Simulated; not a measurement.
# AlO2 (quartet): one geometry, many settings at a displaced geometry (v1)

Aim: run AlO2 (quartet) at one geometry under a spread of methods and options, and see what each costs and gives.

Program: an electronic-structure code, Gaussian basis. Level of theory: the settings change from run to run. These are calculated values, not measurements.

38 further runs of the same task are left out: 17 for a known fault of the program, 11 that didn't finish, 10 set aside as unsound or not needed.

## 1. The geometry

The geometry is a PBE0/def2-TZVP stationary point (not a proven minimum) with its atoms shifted at random (size 0.040 Å).

3 atoms, charge 0, spin multiplicity 4.

Atoms are counted from 1 here; the program's logs count them from 0.

Bond lengths: O1–Al2 1.793 Å, Al2–O3 1.826 Å. Angles: O1–Al2–O3 177.2°.

## 2. HF/cc-pVDZ

Input file in.yaml:

```yaml
crystal:
  periodic: [false, false, false]
  atoms:
    - {symbol: O, position_ang: [-0.015433, -0.009008, 1.803440]}
    - {symbol: Al, position_ang: [-0.016266, -0.025151, 0.010487]}
    - {symbol: O, position_ang: [0.031698, 0.034159, -1.813927]}
basis:
  gaussian: {orbitals: cc-pVDZ, fitting: {mean_field: def2-universal-jkfit}}
magnetization: {spin_polarized: false, initial_magnetization: 3}
hamiltonian: {xc: hf}
output: {forces: true, orbitals: {seedname: orbitals}}
```

Run with:

```sh
> dft run in.yaml --threads 1 --pin off --events-out ev --progress --plain --max-ram 2393MiB
```

The program printed:

```text
Functional definition: HF
  name "HF"
  cite "Fock, Z. Phys. 61, 126 (1930) doi:10.1007/BF01340294"
  parent pbe
  exchange = exact_x
  correlation = 0
282 factors; integrals over basis functions are off by at most 9.1e-2 eV
mean field evaluation 1: about -10645.6800 eV, gradient 3.6e1 eV
mean field evaluation 2: about -10613.4200 eV, gradient 1.0e2 eV
mean field evaluation 4: about -10633.8224 eV, gradient 7.1e1 eV
mean field evaluation 8: about -10650.4164 eV, gradient 2.5e-1 eV
mean field evaluation 16: about -10654.6089 eV, gradient 2.7e-2 eV
mean field evaluation 32: about -10654.6090 eV, gradient 4.0e-4 eV
mean field evaluation 64: about -10654.6088 eV, gradient 2.6e-3 eV
mean field evaluation 96: about -10654.5762 eV, gradient 1.9e0 eV
mean field evaluation 128: about -10654.6046 eV, gradient 1.6e-2 eV
mean field evaluation 160: about -10654.5126 eV, gradient 8.6e-1 eV
mean field evaluation 192: about -10643.4507 eV, gradient 2.8e1 eV
mean field evaluation 224: about -10653.1509 eV, gradient 7.7e-1 eV
mean field evaluation 256: about -10654.6080 eV, gradient 7.4e-2 eV
mean field evaluation 288: about -10654.5990 eV, gradient 8.0e-2 eV
mean field evaluation 320: about -10654.5924 eV, gradient 1.4e0 eV
mean field evaluation 352: about -10650.3941 eV, gradient 6.6e0 eV
mean field evaluation 384: about -10653.0582 eV, gradient 1.8e0 eV
mean field evaluation 416: about -10653.0977 eV, gradient 2.9e-1 eV
mean field evaluation 448: about -10630.9374 eV, gradient 7.7e1 eV
mean field -10654.60903133 eV, -391.5496599481 hartree, gradient 1.4e-10 eV, S^2 3.750000; 7 other end points of the search recorded, 0 dependent functions left out
the calculation of the forces begins
reference -10654.60903133 eV, -391.5496599481 hartree; 16, 13 occupied and 30, 33 virtual orbitals, 282 factors
Total energy: -10654.60903133 eV, -391.5496599481 hartree
Atom 0 at    -0.015433    -0.009008     1.803440 Å, force     0.143867     0.224986     0.212642 eV/Å
Atom 1 at    -0.016266    -0.025151     0.010487 Å, force    -0.274757    -0.431351    -0.608220 eV/Å
Atom 2 at     0.031698     0.034159    -1.813927 Å, force     0.130889     0.206365     0.395578 eV/Å
Dipole moment:     0.038352     0.059749     0.027873 e Å
```

Run time: 3.5 s. Hardware: 1 thread of Arm Neoverse V1, shared host.

## 3. MRCISD+Q(11,7)/STO-3G

Input file in.yaml:

```yaml
crystal:
  periodic: [false, false, false]
  atoms:
    - {symbol: O, position_ang: [-0.015433, -0.009008, 1.803440]}
    - {symbol: Al, position_ang: [-0.016266, -0.025151, 0.010487]}
    - {symbol: O, position_ang: [0.031698, 0.034159, -1.813927]}
basis:
  gaussian: {orbitals: STO-3G}
magnetization: {spin_polarized: false, initial_magnetization: 3}
correlation: {method: fic_mrcisd_q, electrons: outside_noble_gas, active_space: {window: {electrons: 11, orbitals: 7}}}
```

The command is unchanged.

The program printed:

```text
Functional definition: HF
  name "HF"
  cite "Fock, Z. Phys. 61, 126 (1930) doi:10.1007/BF01340294"
  parent pbe
  exchange = exact_x
  correlation = 0
233 factors; integrals over basis functions are off by at most 2.3e-5 eV
mean field evaluation 1: about -10510.4307 eV, gradient 2.1e1 eV
mean field evaluation 2: about -10510.4836 eV, gradient 2.1e1 eV
mean field evaluation 4: about -10503.3913 eV, gradient 3.9e1 eV
mean field evaluation 8: about -10514.9471 eV, gradient 9.4e0 eV
mean field evaluation 16: about -10518.9795 eV, gradient 1.4e-6 eV
mean field evaluation 32: about -10518.6598 eV, gradient 4.3e0 eV
mean field evaluation 64: about -10518.9791 eV, gradient 3.2e-3 eV
mean field evaluation 96: about -10518.9796 eV, gradient 3.1e-3 eV
mean field evaluation 128: about -10518.9795 eV, gradient 1.4e-3 eV
mean field evaluation 160: about -10518.9289 eV, gradient 5.3e-3 eV
mean field evaluation 192: about -10513.4220 eV, gradient 8.8e0 eV
mean field evaluation 224: about -10504.5264 eV, gradient 3.8e1 eV
mean field -10518.97949847 eV, -386.5653665484 hartree, gradient 1.4e-6 eV, S^2 3.750000; 15 other end points of the search recorded, 0 dependent functions left out
reference -10518.97949847 eV, -386.5653665484 hartree; 16, 13 occupied and 3, 6 virtual orbitals, 233 factors
state -10519.01081234 eV, -386.5665173120 hartree
contracted CI cycle   1: correlation 0.00000000 eV, 0.0000000000 hartree, residual 8.49e0 eV
contracted CI cycle   2: correlation -1.89061203 eV, -0.0694787107 hartree, residual 2.40e0 eV
contracted CI cycle   3: correlation -2.07557555 eV, -0.0762759946 hartree, residual 7.57e-1 eV
contracted CI cycle   4: correlation -2.08972977 eV, -0.0767961525 hartree, residual 2.36e-1 eV
contracted CI cycle   5: correlation -2.09093162 eV, -0.0768403197 hartree, residual 5.62e-2 eV
contracted CI cycle   6: correlation -2.09102526 eV, -0.0768437610 hartree, residual 2.22e-2 eV
contracted CI cycle   7: correlation -2.09104421 eV, -0.0768444575 hartree, residual 1.24e-2 eV
contracted CI cycle   8: correlation -2.09104966 eV, -0.0768446575 hartree, residual 7.86e-3 eV
contracted CI cycle   9: correlation -2.09105126 eV, -0.0768447164 hartree, residual 3.36e-3 eV
contracted CI cycle  10: correlation -2.09105159 eV, -0.0768447285 hartree, residual 1.53e-3 eV
state -10519.01081234 eV, -386.5665173120 hartree; corrected -10521.28412258 eV, -386.6500599221 hartree
WARN: 1 active orbitals are nearly empty or full. The corrections depend on them more than the energy does, and are more stable in an active space without them
Total energy: -10521.28412258 eV, -386.6500599221 hartree
```

Wall time 1.9 s (1 thread of Arm Neoverse V1, shared host).

From the report: 20 determinants; active occupations 2.00, 2.00, 1.89, 1.89, 1.11, 1.11, 1.00. The report marks this result as in doubt.

## 4. BCCD on UHF/STO-3G

Input file in.yaml:

```yaml
crystal:
  periodic: [false, false, false]
  atoms:
    - {symbol: O, position_ang: [-0.015433, -0.009008, 1.803440]}
    - {symbol: Al, position_ang: [-0.016266, -0.025151, 0.010487]}
    - {symbol: O, position_ang: [0.031698, 0.034159, -1.813927]}
basis:
  gaussian: {orbitals: STO-3G}
magnetization: {spin_polarized: true, initial_magnetization: 3}
correlation: {method: bccd, electrons: valence, diis_vectors: 12}
scf: {lower_state_search: light}
output: {forces: true}
```

Same command.

The program printed:

```text
Functional definition: HF
  name "HF"
  cite "Fock, Z. Phys. 61, 126 (1930) doi:10.1007/BF01340294"
  parent pbe
  exchange = exact_x
  correlation = 0
233 factors; integrals over basis functions are off by at most 2.3e-5 eV
mean field evaluation 1: about -10511.4280 eV, gradient 1.5e1 eV
mean field evaluation 2: about -10511.4828 eV, gradient 1.5e1 eV
mean field evaluation 4: about -10514.3104 eV, gradient 8.4e0 eV
mean field evaluation 8: about -10515.0271 eV, gradient 5.1e-1 eV
mean field evaluation 16: about -10519.3553 eV, gradient 6.9e-4 eV
mean field evaluation 32: about -10514.9530 eV, gradient 4.4e-1 eV
mean field evaluation 64: about -10519.3545 eV, gradient 4.4e-4 eV
mean field evaluation 96: about -10519.3093 eV, gradient 2.7e-1 eV
mean field evaluation 128: about -10519.3541 eV, gradient 7.0e-3 eV
mean field evaluation 160: about -10519.3544 eV, gradient 2.2e-2 eV
mean field evaluation 192: about -10519.3502 eV, gradient 5.1e-1 eV
mean field evaluation 224: about -10519.3532 eV, gradient 1.5e-1 eV
mean field evaluation 256: about -10519.3393 eV, gradient 1.0e0 eV
mean field evaluation 288: about -10519.3236 eV, gradient 2.3e-1 eV
mean field evaluation 320: about -10519.3541 eV, gradient 6.5e-3 eV
mean field evaluation 352: about -10514.1229 eV, gradient 5.9e0 eV
mean field evaluation 384: about -10519.1133 eV, gradient 2.3e0 eV
mean field evaluation 416: about -10519.3541 eV, gradient 2.5e-4 eV
mean field evaluation 448: about -10516.6976 eV, gradient 1.7e0 eV
mean field evaluation 480: about -10516.7906 eV, gradient 7.2e-4 eV
mean field evaluation 512: about -10517.1117 eV, gradient 6.5e-4 eV
mean field evaluation 544: about -10516.9817 eV, gradient 1.3e-3 eV
mean field evaluation 576: about -10519.3012 eV, gradient 4.7e-2 eV
mean field evaluation 608: about -10517.1465 eV, gradient 1.4e-3 eV
mean field evaluation 640: about -10516.7906 eV, gradient 5.7e-4 eV
mean field evaluation 672: about -10514.4891 eV, gradient 1.1e0 eV
mean field evaluation 704: about -10512.3099 eV, gradient 1.6e-2 eV
mean field evaluation 736: about -10512.4504 eV, gradient 2.2e-1 eV
mean field evaluation 768: about -10515.6975 eV, gradient 1.9e-2 eV
mean field evaluation 800: about -10515.7041 eV, gradient 3.7e-3 eV
mean field evaluation 832: about -10512.4544 eV, gradient 3.1e0 eV
mean field evaluation 864: about -10513.2332 eV, gradient 2.3e-3 eV
mean field evaluation 896: about -10519.3533 eV, gradient 1.2e-1 eV
mean field evaluation 928: about -10510.5804 eV, gradient 2.7e-2 eV
mean field evaluation 960: about -10519.3098 eV, gradient 1.5e-1 eV
mean field evaluation 992: about -10519.3108 eV, gradient 1.2e-2 eV
mean field evaluation 1024: about -10516.7944 eV, gradient 1.3e-2 eV
mean field evaluation 1056: about -10517.1504 eV, gradient 6.0e-2 eV
mean field evaluation 1088: about -10517.0024 eV, gradient 5.9e-2 eV
mean field evaluation 1120: about -10514.9169 eV, gradient 1.9e-1 eV
mean field evaluation 1152: about -10519.2708 eV, gradient 1.7e0 eV
mean field evaluation 1184: about -10516.7588 eV, gradient 2.2e-2 eV
mean field evaluation 1216: about -10516.7375 eV, gradient 9.8e-1 eV
mean field evaluation 1248: about -10517.1158 eV, gradient 6.6e-2 eV
mean field evaluation 1280: about -10516.5219 eV, gradient 2.8e0 eV
mean field evaluation 1312: about -10517.1465 eV, gradient 3.8e-3 eV
mean field evaluation 1344: about -10519.3011 eV, gradient 6.9e-4 eV
mean field evaluation 1376: about -10516.9316 eV, gradient 2.9e0 eV
mean field evaluation 1408: about -10519.2390 eV, gradient 5.3e-2 eV
mean field -10519.35456340 eV, -386.5791499304 hartree, gradient 1.6e-6 eV, S^2 3.795664; 29 other end points of the search recorded, 0 dependent functions left out
determinant -10519.35456340 eV, -386.5791499304 hartree, with singles and doubles -10521.18029993 eV, -386.6462445102 hartree
determinant -10519.35405351 eV, -386.5791311922 hartree, with singles and doubles -10521.18015308 eV, -386.6462391137 hartree
determinant -10519.31052155 eV, -386.5775314223 hartree, with singles and doubles -10521.07473393 eV, -386.6423650313 hartree
determinant -10519.30106438 eV, -386.5771838777 hartree, with singles and doubles -10521.06890645 eV, -386.6421508752 hartree
determinant -10517.14647240 eV, -386.4980040828 hartree, with singles and doubles -10519.34795130 eV, -386.5789069402 hartree
determinant -10517.11168859 eV, -386.4967258015 hartree, with singles and doubles -10519.29001090 eV, -386.5767776698 hartree
determinant -10516.99896208 eV, -386.4925831784 hartree, with singles and doubles -10519.13454996 eV, -386.5710645856 hartree
determinant -10516.98173305 eV, -386.4919500232 hartree, with singles and doubles -10519.11043061 eV, -386.5701782157 hartree
determinant -10516.96613745 eV, -386.4913768956 hartree, with singles and doubles -10519.06327176 eV, -386.5684451600 hartree
determinant -10516.94905912 eV, -386.4907492785 hartree, with singles and doubles -10519.03794187 eV, -386.5675143038 hartree
determinant -10516.79058678 eV, -386.4849255276 hartree, with singles and doubles -10518.81657603 eV, -386.5593792591 hartree
determinant -10516.75883047 eV, -386.4837585045 hartree, with singles and doubles -10518.74731494 eV, -386.5568339609 hartree
determinant -10514.93242338 eV, -386.4166392822 hartree, with singles and doubles -10519.95096136 eV, -386.6010671511 hartree
determinant -10519.35456340 eV, -386.5791499304 hartree, with singles and doubles -10521.20247731 eV, -386.6470595140 hartree
determinant -10519.35405351 eV, -386.5791311922 hartree, with singles and doubles -10521.20233765 eV, -386.6470543816 hartree
determinant -10519.31052155 eV, -386.5775314223 hartree, with singles and doubles -10521.07669070 eV, -386.6424369414 hartree
determinant -10519.30106438 eV, -386.5771838777 hartree, with singles and doubles -10521.07080083 eV, -386.6422204927 hartree
7 core orbitals not correlated: weight in the atoms' cores, before any rotation towards them, 1.000 or more for the frozen orbitals, at most 0.000 for the correlated occupied ones
reference -10519.35456340 eV, -386.5791499304 hartree; 9, 6 occupied and 3, 6 virtual orbitals, 233 factors
second order -1.20791056 eV of doubles, -0.00000000 eV of singles
cycle   1  -1.78419444 eV  change    6.4e-2 eV  update   2.8e-2
cycle   2  -1.78886632 eV  change   -4.7e-3 eV  update   7.9e-3
cycle   3  -1.77398237 eV  change    1.5e-2 eV  update   4.0e-3
cycle   4  -1.77179405 eV  change    2.2e-3 eV  update   2.1e-3
cycle   5  -1.76971221 eV  change    2.1e-3 eV  update   1.4e-3
cycle   6  -1.76927645 eV  change    4.4e-4 eV  update   8.9e-4
cycle   7  -1.76873655 eV  change    5.4e-4 eV  update   4.1e-4
cycle   8  -1.76855395 eV  change    1.8e-4 eV  update   2.3e-4
cycle   9  -1.76859060 eV  change   -3.7e-5 eV  update   1.8e-4
cycle  10  -1.76863533 eV  change   -4.5e-5 eV  update   1.7e-4
cycle  11  -1.76866365 eV  change   -2.8e-5 eV  update   1.6e-4
cycle  12  -1.76866449 eV  change   -8.4e-7 eV  update   1.4e-4
cycle  13  -1.76869025 eV  change   -2.6e-5 eV  update   1.3e-4
cycle  14  -1.76871870 eV  change   -2.8e-5 eV  update   1.1e-4
cycle  15  -1.76874926 eV  change   -3.1e-5 eV  update   8.0e-5
cycle  16  -1.76876585 eV  change   -1.7e-5 eV  update   5.7e-5
cycle  17  -1.76875209 eV  change    1.4e-5 eV  update   3.8e-5
cycle  18  -1.76877661 eV  change   -2.5e-5 eV  update   2.3e-5
cycle  19  -1.76875226 eV  change    2.4e-5 eV  update   1.3e-5
cycle  20  -1.76876190 eV  change   -9.6e-6 eV  update   7.7e-6
cycle  21  -1.76875864 eV  change    3.3e-6 eV  update   4.9e-6
cycle  22  -1.76876080 eV  change   -2.2e-6 eV  update   2.7e-6
cycle  23  -1.76876158 eV  change   -7.8e-7 eV  update   1.4e-6
cycle  24  -1.76876137 eV  change    2.1e-7 eV  update   8.1e-7
cycle  25  -1.76876152 eV  change   -1.5e-7 eV  update   4.9e-7
cycle  26  -1.76876143 eV  change    8.3e-8 eV  update   2.7e-7
cycle  27  -1.76876135 eV  change    8.1e-8 eV  update   1.6e-7
cycle  28  -1.76876129 eV  change    6.0e-8 eV  update   1.1e-7
cycle  29  -1.76876134 eV  change   -4.3e-8 eV  update   8.3e-8
cycle  30  -1.76876137 eV  change   -3.2e-8 eV  update   6.6e-8
cycle  31  -1.76876139 eV  change   -2.4e-8 eV  update   4.9e-8
cycle  32  -1.76876139 eV  change    2.2e-9 eV  update   4.7e-8
cycle  33  -1.76876137 eV  change    1.7e-8 eV  update   3.3e-8
cycle  34  -1.76876136 eV  change    1.8e-8 eV  update   2.9e-8
cycle  35  -1.76876135 eV  change    4.2e-9 eV  update   2.5e-8
cycle  36  -1.76876138 eV  change   -2.4e-8 eV  update   2.4e-8
cycle  37  -1.76876138 eV  change   4.5e-10 eV  update   1.6e-8
cycle  38  -1.76876136 eV  change    1.9e-8 eV  update   2.3e-8
cycle   1  -1.76876126 eV  update   9.6e-8
cycle   2  -1.76876119 eV  change    7.0e-8 eV  update   5.2e-8
cycle   3  -1.76876116 eV  change    2.9e-8 eV  update   3.3e-8
cycle   4  -1.76876115 eV  change    1.0e-8 eV  update   2.1e-8
cycle   5  -1.76876115 eV  change    3.3e-9 eV  update   1.3e-8
cycle   6  -1.76876115 eV  change    2.3e-9 eV  update   8.8e-9
cycle   7  -1.76876114 eV  change    3.5e-9 eV  update   6.6e-9
cycle   8  -1.76876114 eV  change    2.7e-9 eV  update   5.2e-9
cycle   9  -1.76876114 eV  change   7.6e-10 eV  update   4.7e-9
cycle  10  -1.76876114 eV  change    1.4e-9 eV  update   4.3e-9
cycle  11  -1.76876114 eV  change   4.6e-11 eV  update   3.8e-9
cycle  12  -1.76876114 eV  change    2.3e-9 eV  update   3.0e-9
cycle  13  -1.76876114 eV  change   -1.7e-9 eV  update   2.1e-9
cycle  14  -1.76876114 eV  change   9.9e-10 eV  update   1.2e-9
the calculation of the forces begins
Total energy: -10521.12332454 eV, -386.6441507033 hartree
Atom 0 at    -0.015433    -0.009008     1.803440 Å, force     0.169919     0.274227     1.277321 eV/Å
Atom 1 at    -0.016266    -0.025151     0.010487 Å, force    -0.362438    -0.564712    -0.284017 eV/Å
Atom 2 at     0.031698     0.034159    -1.813927 Å, force     0.192519     0.290485    -0.993303 eV/Å
Dipole moment:     0.015235     0.023696     0.006897 e Å
```

It took 3.1 s on 1 thread of Arm Neoverse V1, shared host.

From the report: ⟨S²⟩ of the determinant 3.796 (pure quartet: 3.75); correlation -1.7688 eV; largest double amplitude 0.10.

## 5. CCSD on ROHF/cc-pVDZ

Input file in.yaml:

```yaml
crystal:
  periodic: [false, false, false]
  atoms:
    - {symbol: O, position_ang: [-0.015433, -0.009008, 1.803440]}
    - {symbol: Al, position_ang: [-0.016266, -0.025151, 0.010487]}
    - {symbol: O, position_ang: [0.031698, 0.034159, -1.813927]}
basis:
  gaussian: {orbitals: cc-pVDZ}
magnetization: {spin_polarized: false, initial_magnetization: 3}
correlation: {method: ccsd, electrons: outside_noble_gas}
scf: {lower_state_search: off}
```

The command is unchanged.

The program printed:

```text
Functional definition: HF
  name "HF"
  cite "Fock, Z. Phys. 61, 126 (1930) doi:10.1007/BF01340294"
  parent pbe
  exchange = exact_x
  correlation = 0
these checks for a lower state are left out or cut short: stability, starts, cluster_reference, orbital_swaps, neighbouring_geometries, increment
436 factors; integrals over basis functions are off by at most 6.1e-4 eV
mean field evaluation 1: about -10645.6633 eV, gradient 3.5e1 eV
mean field evaluation 2: about -10645.7048 eV, gradient 3.6e1 eV
mean field evaluation 4: about -10644.0161 eV, gradient 4.2e1 eV
mean field evaluation 8: about -10650.3682 eV, gradient 1.2e0 eV
mean field evaluation 16: about -10652.4779 eV, gradient 8.4e0 eV
mean field -10654.60997085 eV, -391.5496944748 hartree, gradient 3.0e-6 eV, S^2 3.750000; 0 other end points of the search recorded, 0 dependent functions left out
7 core orbitals not correlated: weight in the atoms' cores, before any rotation towards them, 1.000 or more for the frozen orbitals, at most 0.000 for the correlated occupied ones
reference -10654.60997085 eV, -391.5496944748 hartree; 9, 6 occupied and 30, 33 virtual orbitals, 436 factors
second order -9.01653062 eV of doubles, -0.16637712 eV of singles
cycle   1  -9.51579057 eV  change   -3.3e-1 eV  update   1.0e-1
cycle   2  -9.77641374 eV  change   -2.6e-1 eV  update   3.5e-2
cycle   3  -9.90179269 eV  change   -1.3e-1 eV  update   2.7e-2
cycle   4  -9.90072312 eV  change    1.1e-3 eV  update   8.3e-3
cycle   5  -9.89626206 eV  change    4.5e-3 eV  update   4.5e-3
cycle   6  -9.89952105 eV  change   -3.3e-3 eV  update   2.1e-3
cycle   7  -9.90133015 eV  change   -1.8e-3 eV  update   1.3e-3
cycle   8  -9.90125145 eV  change    7.9e-5 eV  update   6.4e-4
cycle   9  -9.90131831 eV  change   -6.7e-5 eV  update   3.8e-4
cycle  10  -9.90124584 eV  change    7.2e-5 eV  update   2.5e-4
cycle  11  -9.90124540 eV  change    4.4e-7 eV  update   1.9e-4
cycle  12  -9.90124979 eV  change   -4.4e-6 eV  update   1.3e-4
cycle  13  -9.90127058 eV  change   -2.1e-5 eV  update   9.4e-5
cycle  14  -9.90130025 eV  change   -3.0e-5 eV  update   6.1e-5
cycle  15  -9.90129796 eV  change    2.3e-6 eV  update   4.2e-5
cycle  16  -9.90130414 eV  change   -6.2e-6 eV  update   2.9e-5
cycle  17  -9.90129894 eV  change    5.2e-6 eV  update   2.1e-5
cycle  18  -9.90129611 eV  change    2.8e-6 eV  update   1.4e-5
Total energy: -10664.51126696 eV, -391.9135603956 hartree
Checks for a lower state left out: stability, starts, cluster_reference, orbital_swaps, neighbouring_geometries, increment
```

Run time: 1.1 s. Hardware: 1 thread of Arm Neoverse V1, shared host.

From the report: correlation -9.9013 eV; T1 0.029; largest double amplitude 0.04.

## 6. CASSCF(3,4)/cc-pVDZ

in.yaml: that of step 5 with these lines changed.

```diff
@@ -9,3 +9,4 @@
 magnetization: {spin_polarized: false, initial_magnetization: 3}
-correlation: {method: ccsd, electrons: outside_noble_gas}
+correlation: {active_space: {window: {electrons: 3, orbitals: 4}}}
+accuracy: high
 scf: {lower_state_search: off}
```

Launched as before.

The program printed:

```text
Functional definition: HF
  name "HF"
  cite "Fock, Z. Phys. 61, 126 (1930) doi:10.1007/BF01340294"
  parent pbe
  exchange = exact_x
  correlation = 0
these checks for a lower state are left out or cut short: stability, starts, cluster_reference, orbital_swaps, neighbouring_geometries, increment
866 factors; integrals over basis functions are off by at most 3.3e-9 eV
mean field evaluation 1: about -10645.6618 eV, gradient 3.5e1 eV
mean field evaluation 2: about -10645.7049 eV, gradient 3.6e1 eV
mean field evaluation 4: about -10644.0123 eV, gradient 4.2e1 eV
mean field evaluation 8: about -10650.3676 eV, gradient 1.2e0 eV
mean field evaluation 16: about -10652.4777 eV, gradient 8.4e0 eV
mean field -10654.61011588 eV, -391.5496998046 hartree, gradient 1.5e-8 eV, S^2 3.750000; 0 other end points of the search recorded, 0 dependent functions left out
reference -10654.61011588 eV, -391.5496998046 hartree; 16, 13 occupied and 30, 33 virtual orbitals, 866 factors
state -10654.61011588 eV, -391.5496998046 hartree
Total energy: -10654.61011588 eV, -391.5496998046 hartree
Checks for a lower state left out: stability, starts, cluster_reference, orbital_swaps, neighbouring_geometries, increment
```

Wall time 0.84 s (1 thread of Arm Neoverse V1, shared host).

From the report: 4 determinants; active occupations 1.00, 1.00, 1.00, 0.00. With so small a space the active step adds no correlation: the energy is the mean field's.

[end of part 1 of 2]
